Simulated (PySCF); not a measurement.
**CHNO (isocyanic acid): PBE0/STO-6G**

Aim: the energy change on altering one bond length of CHNO (isocyanic acid) at PBE0/STO-6G, from 2 runs. 

The results are computed with PySCF 2.14.0.

### 1 Starting point

The species is CHNO (4 atoms), typed as a singlet with charge 0. SMILES: `N=C=O`. The coordinates come from a PBE0-D4/def2-TZVP relaxation.

Bond lengths: N1–C2 1.208 Å, C2–O3 1.161 Å, N1–H4 1.004 Å. Angles: N1–C2–O3 173.0°, C2–N1–H4 125.4°.

### 2 A single-point energy at PBE0/STO-6G

run.py reads:

```python
from pyscf import gto, dft

system = gto.M(
    atom='''
N    0.505000  -0.390800  -0.422600
C   -0.462300   0.160800   0.046400
O   -1.461800   0.645200   0.383400
H    1.419000  -0.415200  -0.007200
''',
    basis='sto-6g',
    charge=0,
    max_memory=1860,
    spin=0,
    verbose=4,
)

myscf = dft.RKS(system, xc='pbe0')
myscf.conv_tol = 1e-10
myscf.grids.level = 5
myscf.kernel()
if not myscf.converged:
    myscf = myscf.newton().run(myscf.mo_coeff, myscf.mo_occ)

energy = myscf.e_tot
print('E(%s) = %.9f' % ('PBE0', energy))
```

On the command line:

```sh
$ OMP_NUM_THREADS=1 python run.py
```

The log of the run:

```text
PySCF version 2.14.0

[INPUT] num. atoms = 4
[INPUT] num. electrons = 22
[INPUT] charge = 0
[INPUT] spin (= nelec alpha-beta = 2S) = 0
[INPUT] symmetry False subgroup None
[INPUT] Mole.unit = angstrom
[INPUT] Symbol           X                Y                Z      unit          X                Y                Z       unit  Magmom
[INPUT]  1 N      0.505000000000  -0.390800000000  -0.422600000000 AA    0.954311692905  -0.738504969480  -0.798598260241 Bohr   0.0
[INPUT]  2 C     -0.462300000000   0.160800000000   0.046400000000 AA   -0.873620387386   0.303867960830   0.087683292180 Bohr   0.0
[INPUT]  3 O     -1.461800000000   0.645200000000   0.383400000000 AA   -2.762401648889   1.219251295569   0.724520996158 Bohr   0.0
[INPUT]  4 H      1.419000000000  -0.415200000000  -0.007200000000 AA    2.681521370758  -0.784614286919  -0.013606028097 Bohr   0.0

nuclear repulsion = 59.4805940974794
number of shells = 10
number of NR pGTOs = 96
number of NR cGTOs = 16
basis = sto-6g
ecp = {}

******** <class 'pyscf.dft.rks.RKS'> ********
method = RKS
initial guess = minao
damping factor = 0
level_shift factor = 0
DIIS = <class 'pyscf.scf.diis.CDIIS'>
diis_start_cycle = 1
diis_space = 8
diis_damp = 0
SCF conv_tol = 1e-10
SCF conv_tol_grad = None
SCF max_cycles = 50
direct_scf = True
direct_scf_tol = 1e-13
XC library pyscf.dft.libxc version 7.0.0
    S. Lehtola, C. Steigemann, M. J.T. Oliveira, and M. A.L. Marques.,  SoftwareX 7, 1–5 (2018)
XC functionals = pbe0
radial grids:
    Treutler-Ahlrichs [JCP 102, 346 (1995); DOI:10.1063/1.469408] (M4) radial grids

becke partition: Becke, JCP 88, 2547 (1988); DOI:10.1063/1.454033
pruning grids: <function nwchem_prune>
grids dens level: 5
symmetrized grids: False
atomic radii adjust function: <function treutler_atomic_radii_adjust>
small_rho_cutoff = 0
Set gradient conv threshold to 1e-05
Initial guess from minao.
tot grids = 151616
init E= -168.555117216046
  HOMO = -0.288539195638076  LUMO = 0.0528394521047226  gap/eV = 9.28939
cycle= 1 E= -167.698846493964  delta_E= 0.856  |g|= 0.684  |ddm|= 3.08
  HOMO = -0.14025392674057  LUMO = 0.115195201754572  gap/eV = 6.95112
cycle= 2 E= -167.484986501022  delta_E= 0.214  |g|= 1.19  |ddm|= 1.87
  HOMO = -0.198715862125738  LUMO = 0.108028041829231  gap/eV = 8.34693
cycle= 3 E= -167.7868278789  delta_E= -0.302  |g|= 0.435  |ddm|= 1.35
  HOMO = -0.211931165703618  LUMO = 0.113968763332379  gap/eV = 8.86819
cycle= 4 E= -167.837395505724  delta_E= -0.0506  |g|= 0.0691  |ddm|= 0.544
  HOMO = -0.216643343891107  LUMO = 0.110170744627226  gap/eV = 8.89306
cycle= 5 E= -167.83878201308  delta_E= -0.00139  |g|= 0.00428  |ddm|= 0.0808
  HOMO = -0.216618749556383  LUMO = 0.110784863805582  gap/eV = 8.90911
cycle= 6 E= -167.838787027132  delta_E= -5.01e-06  |g|= 0.000747  |ddm|= 0.00526
  HOMO = -0.216673098088662  LUMO = 0.110768898921943  gap/eV = 8.91015
cycle= 7 E= -167.838787188862  delta_E= -1.62e-07  |g|= 4.43e-05  |ddm|= 0.000858
  HOMO = -0.216664370417905  LUMO = 0.11077255974061  gap/eV = 8.91001
cycle= 8 E= -167.838787189841  delta_E= -9.78e-10  |g|= 3.6e-06  |ddm|= 0.000103
  HOMO = -0.21666525042157  LUMO = 0.110772343287148  gap/eV = 8.91003
cycle= 9 E= -167.83878718985  delta_E= -9.29e-12  |g|= 7.11e-07  |ddm|= 1.2e-05
  HOMO = -0.216665253215744  LUMO = 0.110772396792425  gap/eV = 8.91003
Extra cycle  E= -167.838787189849  delta_E= 8.53e-13  |g|= 1.86e-06  |ddm|= 2.97e-06
converged SCF energy = -167.838787189849
E(PBE0) = -167.838787190
```

Wall time 2.5 s (1 thread of Arm Neoverse V2, shared host); peak memory 0.19 GiB.

### 3 The distorted shape

input.py reads:

```python
from pyscf import gto, dft

mol = gto.M(
    atom=[
    ('N', (0.704871, -0.487666, -0.489990)),
    ('C', (-0.262429, 0.063934, -0.020990)),
    ('O', (-1.461800, 0.645200, 0.383400)),
    ('H', (1.618871, -0.512066, -0.074590)),
],
    basis='sto-6g',
    verbose=3,
    spin=0,
    charge=0,
    max_memory=1860,
)

ks = dft.RKS(mol)
ks.xc = 'pbe0'
ks.conv_tol = 1e-10
ks.grids.level = 5
ks.kernel()
if not ks.converged:
    ks = ks.newton().run(ks.mo_coeff, ks.mo_occ)

energy = ks.e_tot
print('E(%s) = %.9f' % ('PBE0', energy))
```

On the command line:

```sh
$ OMP_NUM_THREADS=1 python input.py
```

The log of the run:

```text
converged SCF energy = -167.806090567704
E(PBE0) = -167.806090568
```

Wall time 2.7 s (1 thread of Arm Neoverse V2, shared host); peak memory 0.18 GiB.

### 4 What came out

Level: PBE0/STO-6G.

| quantity | value |
| --- | --- |
| first shape: total energy | -167.83879 Eh |
| first shape: dipole moment | 1.72 D |
| first shape: HOMO energy | -5.90 eV |
| first shape: LUMO energy | 3.01 eV |
| first shape: HOMO–LUMO gap | 8.91 eV |
| distorted shape: total energy | -167.80609 Eh |
| distorted shape: dipole moment | 2.11 D |
| distorted shape: HOMO energy | -5.25 eV |
| distorted shape: LUMO energy | 1.85 eV |
| distorted shape: HOMO–LUMO gap | 7.10 eV |
| energy change with the C2–O3 bond stretched from 1.161 to 1.393 Å | 0.890 eV |

**Reading.** With the C2–O3 bond stretched from 1.161 to 1.393 Å the energy rises by 0.89 eV (85.8 kJ/mol). The first shape isn't relaxed at this level, so the change isn't measured from a minimum. Mulliken charges (distorted shape) run from -0.35 on N1 to +0.26 on H4; they depend strongly on the basis.
